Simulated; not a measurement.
# CH5NOS2: one molecule under many settings, part 2 of 2

Gaussian basis; the settings change from run to run. Earlier steps stand in the parts before.

### Step 7. HSE06/cc-pVTZ

Options: a point charge of 0.50 e beside it.

Input file in.yaml:

```yaml
crystal:
  periodic: [false, false, false]
  atoms:
    - {symbol: N, position_ang: [-1.114882, 0.119048, 0.707599]}
    - {symbol: C, position_ang: [-0.209310, -0.748742, 0.038883]}
    - {symbol: O, position_ang: [0.961129, -0.872625, 0.785024]}
    - {symbol: S, position_ang: [0.287977, -0.269927, -1.678877]}
    - {symbol: S, position_ang: [0.863136, 1.660947, -1.406658]}
    - {symbol: H, position_ang: [-0.777443, 1.076853, 0.650891]}
    - {symbol: H, position_ang: [-2.038565, 0.077473, 0.297224]}
    - {symbol: H, position_ang: [-0.697278, -1.719237, -0.131084]}
    - {symbol: H, position_ang: [0.689434, -0.818796, 1.708724]}
    - {symbol: H, position_ang: [2.119101, 1.443907, -0.968826]}
basis:
  gaussian: {orbitals: cc-pVTZ, point_charges: [{charge: 0.50, position_ang: [5.913, -0.105, -0.526]}]}
hamiltonian: {xc: {name: HSE06}}
```

The run is started by

```sh
> dft run in.yaml --threads 4 --pin off --events-out ev --progress --plain --max-ram 10444MiB
```

Output, shortened:

```text
Functional definition: HSE06
  name "HSE06"
  cite "Heyd, Scuseria & Ernzerhof, J. Chem. Phys. 118, 8207 (2003) doi:10.1063/1.1564060"
  cite "Krukau, Vydrov, Izmaylov & Scuseria, J. Chem. Phys. 125, 224106 (2006) doi:10.1063/1.2404663"
  cite "Heyd & Scuseria, J. Chem. Phys. 120, 7274 (2004) doi:10.1063/1.1668634"
  cite "Ernzerhof & Perdew, J. Chem. Phys. 109, 3313 (1998) doi:10.1063/1.476928"
  cite "Perdew, Burke & Ernzerhof, Phys. Rev. Lett. 77, 3865 (1996) doi:10.1103/PhysRevLett.77.3865"
  parent pbe
[...]
  # The whole range is PBE's own exchange, as in plane waves. The composition of these papers is wPBEh.
[...]
1386 factors; their error is unknown
105 factors; integrals over basis functions are off by at most 4.6e-7 eV
[...]
mean field -26315.85151161 eV, -967.0897055268 hartree, gradient 4.9e-5 eV, S^2 0.000000; 0 other end points of the search recorded, 0 dependent functions left out
reference -26315.85154861 eV, -967.0897068867 hartree; 29, 29 occupied and 199, 199 virtual orbitals, 1386 factors
Total energy: -26315.85154861 eV, -967.0897068867 hartree
```

It took 9.5 s on 4 threads, shared host; peak memory 0.51 GiB.

### Step 8. LC-wPBE/def2-TZVP

Set apart from the defaults: relativity set to none.

in.yaml, as its differences from that of step 7:

```diff
@@ -14,3 +14,4 @@
 basis:
-  gaussian: {orbitals: cc-pVTZ, point_charges: [{charge: 0.50, position_ang: [5.913, -0.105, -0.526]}]}
-hamiltonian: {xc: {name: HSE06}}
+  gaussian: {orbitals: def2-TZVP}
+hamiltonian: {xc: {name: LC-wPBE}, pseudopotentials: {relativity: none}}
+output: {forces: true}
```

Launched as before.

Output, shortened:

```text
Functional definition: LC-wPBE
  name "LC-wPBE"
  cite "Vydrov & Scuseria, J. Chem. Phys. 125, 234109 (2006) doi:10.1063/1.2409292"
  cite "Heyd & Scuseria, J. Chem. Phys. 120, 7274 (2004) doi:10.1063/1.1668634"
  cite "Ernzerhof & Perdew, J. Chem. Phys. 109, 3313 (1998) doi:10.1063/1.476928"
  cite "Perdew, Burke & Ernzerhof, Phys. Rev. Lett. 77, 3865 (1996) doi:10.1103/PhysRevLett.77.3865"
  parent pbe
[...]
1228 factors; their error is unknown
380 factors; integrals over basis functions are off by at most 2.0e-5 eV
[...]
mean field -26320.00754021 eV, -967.2424367608 hartree, gradient 1.4e-5 eV, S^2 0.000000; 0 other end points of the search recorded, 0 dependent functions left out
[...]
reference -26320.00754022 eV, -967.2424367610 hartree; 29, 29 occupied and 168, 168 virtual orbitals, 1228 factors
Total energy: -26320.00754022 eV, -967.2424367610 hartree
Atom 0 at    -1.114882     0.119048     0.707599 Å, force    -0.006929     0.113382    -0.123104 eV/Å
Atom 1 at    -0.209310    -0.748742     0.038883 Å, force     0.106849     0.007714    -0.424000 eV/Å
Atom 2 at     0.961129    -0.872625     0.785024 Å, force    -0.037653    -0.002824     0.058501 eV/Å
Atom 3 at     0.287977    -0.269927    -1.678877 Å, force    -0.040558     0.201495     0.396694 eV/Å
Atom 4 at     0.863136     1.660947    -1.406658 Å, force     0.110571    -0.287994     0.038671 eV/Å
Atom 5 at    -0.777443     1.076853     0.650891 Å, force    -0.023260    -0.060335     0.038498 eV/Å
Atom 6 at    -2.038565     0.077473     0.297224 Å, force     0.016703    -0.018425     0.048454 eV/Å
Atom 7 at    -0.697278    -1.719237    -0.131084 Å, force     0.044232     0.048824     0.048055 eV/Å
Atom 8 at     0.689434    -0.818796     1.708724 Å, force     0.028981    -0.007422    -0.009924 eV/Å
Atom 9 at     2.119101     1.443907    -0.968826 Å, force    -0.198935     0.005585    -0.071846 eV/Å
Dipole moment:    -0.248948     0.048857     0.286499 e Å
```

It took 9 s on 4 threads, shared host.

Largest force 0.447 eV/Å, dipole 1.84 D.

### Step 9. B3LYP/def2-TZVPP

Options: unrestricted orbitals, atoms shaken by 0.03 Å, a point charge of -1.00 e beside it.

Input file in.yaml:

```yaml
crystal:
  periodic: [false, false, false]
  atoms:
    - {symbol: N, position_ang: [-1.088192, 0.134803, 0.688966]}
    - {symbol: C, position_ang: [-0.186076, -0.721069, 0.029638]}
    - {symbol: O, position_ang: [0.985366, -0.877394, 0.751000]}
    - {symbol: S, position_ang: [0.264716, -0.265479, -1.658143]}
    - {symbol: S, position_ang: [0.879277, 1.630878, -1.469188]}
    - {symbol: H, position_ang: [-0.748895, 1.051594, 0.672556]}
    - {symbol: H, position_ang: [-2.043285, 0.023971, 0.287673]}
    - {symbol: H, position_ang: [-0.694807, -1.723746, -0.150774]}
    - {symbol: H, position_ang: [0.718141, -0.844394, 1.663818]}
    - {symbol: H, position_ang: [2.169170, 1.424100, -0.979098]}
basis:
  gaussian: {orbitals: def2-TZVPP, point_charges: [{charge: -1.00, position_ang: [6.268, 0.624, -0.710]}]}
magnetization: {spin_polarized: true, initial_magnetization: 0}
hamiltonian: {xc: {name: B3LYP}}
output: {forces: true}
```

The command is unchanged.

Output, shortened:

```text
Functional definition: B3LYP
  name "B3LYP"
  cite "Stephens, Devlin, Chabalowski & Frisch, J. Phys. Chem. 98, 11623 (1994) doi:10.1021/j100096a001"
  cite "Becke, Phys. Rev. A 38, 3098 (1988) doi:10.1103/PhysRevA.38.3098"
  cite "Lee, Yang & Parr, Phys. Rev. B 37, 785 (1988) doi:10.1103/PhysRevB.37.785"
  cite "Vosko, Wilk & Nusair, Can. J. Phys. 58, 1200 (1980) doi:10.1139/p80-159"
[...]
1373 factors; their error is unknown
[...]
mean field -26329.84991689 eV, -967.6041374323 hartree, gradient 1.5e-5 eV, S^2 0.000000; 0 other end points of the search recorded, 0 dependent functions left out
[...]
reference -26329.85016250 eV, -967.6041464585 hartree; 29, 29 occupied and 218, 218 virtual orbitals, 1373 factors
Total energy: -26329.85016250 eV, -967.6041464585 hartree
Atom 0 at    -1.088192     0.134803     0.688966 Å, force    -2.053721    -1.772516     0.352621 eV/Å
Atom 1 at    -0.186076    -0.721069     0.029638 Å, force    -0.562290    -1.790196    -0.489866 eV/Å
Atom 2 at     0.985366    -0.877394     0.751000 Å, force     0.357772     0.023308    -0.068541 eV/Å
Atom 3 at     0.264716    -0.265479    -1.658143 Å, force     0.014290    -0.715777    -1.162171 eV/Å
Atom 4 at     0.879277     1.630878    -1.469188 Å, force     1.253979     0.831580     0.507703 eV/Å
Atom 5 at    -0.748895     1.051594     0.672556 Å, force     0.235804     1.812872    -0.168409 eV/Å
Atom 6 at    -2.043285     0.023971     0.287673 Å, force     1.190584     0.564013     0.500297 eV/Å
Atom 7 at    -0.694807    -1.723746    -0.150774 Å, force     0.369640     0.878299     0.218583 eV/Å
Atom 8 at     0.718141    -0.844394     1.663818 Å, force     0.057880     0.000502     0.743453 eV/Å
Atom 9 at     2.169170     1.424100    -0.979098 Å, force    -0.818883     0.123687    -0.439188 eV/Å
Dipole moment:    -0.016006     0.088444     0.292685 e Å
```

Run time: 21 s. Hardware: 4 threads, shared host; peak memory 0.89 GiB.

Largest force 2.736 eV/Å, dipole 1.47 D, ⟨S²⟩ 0.000.

### Step 10. B97/cc-pVTZ

This run has high accuracy.

Input file in.yaml:

```yaml
crystal:
  periodic: [false, false, false]
  atoms:
    - {symbol: N, position_ang: [-1.114882, 0.119048, 0.707599]}
    - {symbol: C, position_ang: [-0.209310, -0.748742, 0.038883]}
    - {symbol: O, position_ang: [0.961129, -0.872625, 0.785024]}
    - {symbol: S, position_ang: [0.287977, -0.269927, -1.678877]}
    - {symbol: S, position_ang: [0.863136, 1.660947, -1.406658]}
    - {symbol: H, position_ang: [-0.777443, 1.076853, 0.650891]}
    - {symbol: H, position_ang: [-2.038565, 0.077473, 0.297224]}
    - {symbol: H, position_ang: [-0.697278, -1.719237, -0.131084]}
    - {symbol: H, position_ang: [0.689434, -0.818796, 1.708724]}
    - {symbol: H, position_ang: [2.119101, 1.443907, -0.968826]}
basis:
  gaussian: {orbitals: cc-pVTZ}
hamiltonian: {xc: {name: B97}}
accuracy: high
output: {forces: true}
```

Same command.

Output, shortened:

```text
Functional definition: B97
  name "B97"
  cite "Becke, J. Chem. Phys. 107, 8554 (1997) doi:10.1063/1.475007"
[...]
      + integral(e_c_pw_opposite_spin*poly(b97_u_opposite, cos0, cos1, cos2))
4126 factors; integrals over basis functions are off by at most 3.7e-9 eV
[...]
mean field -26324.60725345 eV, -967.4114731046 hartree, gradient 5.5e-8 eV, S^2 0.000000; 0 other end points of the search recorded, 0 dependent functions left out
[...]
reference -26324.60725564 eV, -967.4114731851 hartree; 29, 29 occupied and 199, 199 virtual orbitals, 4126 factors
Total energy: -26324.60725564 eV, -967.4114731851 hartree
Atom 0 at    -1.114882     0.119048     0.707599 Å, force    -0.234630     0.139551     0.253884 eV/Å
Atom 1 at    -0.209310    -0.748742     0.038883 Å, force    -0.156670    -0.307225     0.132544 eV/Å
Atom 2 at     0.961129    -0.872625     0.785024 Å, force     0.305595    -0.068814     0.189570 eV/Å
Atom 3 at     0.287977    -0.269927    -1.678877 Å, force    -0.067278    -0.515918    -0.584725 eV/Å
Atom 4 at     0.863136     1.660947    -1.406658 Å, force     0.125121     0.693123    -0.016357 eV/Å
Atom 5 at    -0.777443     1.076853     0.650891 Å, force    -0.023394     0.045777     0.003862 eV/Å
Atom 6 at    -2.038565     0.077473     0.297224 Å, force    -0.068405     0.024872    -0.034637 eV/Å
Atom 7 at    -0.697278    -1.719237    -0.131084 Å, force    -0.018137    -0.013947    -0.008094 eV/Å
Atom 8 at     0.689434    -0.818796     1.708724 Å, force     0.011173    -0.001320     0.020782 eV/Å
Atom 9 at     2.119101     1.443907    -0.968826 Å, force     0.126625     0.003901     0.043171 eV/Å
Dipole moment:    -0.247909     0.036691     0.308581 e Å
```

It took 75 s on 4 threads, shared host; peak memory 1.8 GiB.

Largest force 0.783 eV/Å, dipole 1.91 D.

### Step 11. All runs side by side

| level | charge | multiplicity | geometry | functions | energy (eV) | time |
| --- | --- | --- | --- | --- | --- | --- |
| PBE0-DH/6-31++G** | 0 | 3 | relaxed | 133 | -26306.900 | 25 s |
| RPA/def2-mTZVPP | 0 | 1 | relaxed | 146 | -26290.706 | 8.5 s |
| PBE-QIDH/x2c-TZVPPall | 1 | 2 | shaken | 247 | -26363.196 | 43 s |
| B2PLYP/def2-TZVPP | 0 | 1 | shaken | 247 | -26315.884 | 11 s |
| CAM-B3LYP/def2-TZVPD | 0 | 1 | shaken | 251 | -26321.910 | 18 s |
| HSE06/cc-pVTZ | 0 | 1 | relaxed, point charge | 228 | -26315.852 | 9.5 s |
| LC-wPBE/def2-TZVP | 0 | 1 | relaxed | 197 | -26320.008 | 9 s |
| B3LYP/def2-TZVPP | 0 | 1 | shaken, point charge | 247 | -26329.850 | 21 s |
| B97/cc-pVTZ | 0 | 1 | relaxed | 228 | -26324.607 | 75 s |

### Step 12. What came out

What follows sums up all 2 parts.

| quantity | value |
| --- | --- |
| runs | 9 |
| quickest | RPA/def2-mTZVPP, 8.5 s |
| slowest | B97/cc-pVTZ, 75 s |
| spread of total energies, same state and geometry | 33.9 eV |
| dipole, same state and geometry | 1.84 to 1.91 D |

B97/cc-pVTZ took 9 times as long as RPA/def2-mTZVPP. The jobs differ in tasks and options as well as level. The totals spread over 34 eV; they can't be compared across methods or bases. At the PBE0-D4/def2-TZVP geometry and in the same state, runs without warnings or point charges leave forces up to 0.78 eV/Å (B97/cc-pVTZ), against 19.0 eV/Å where the atoms were moved.
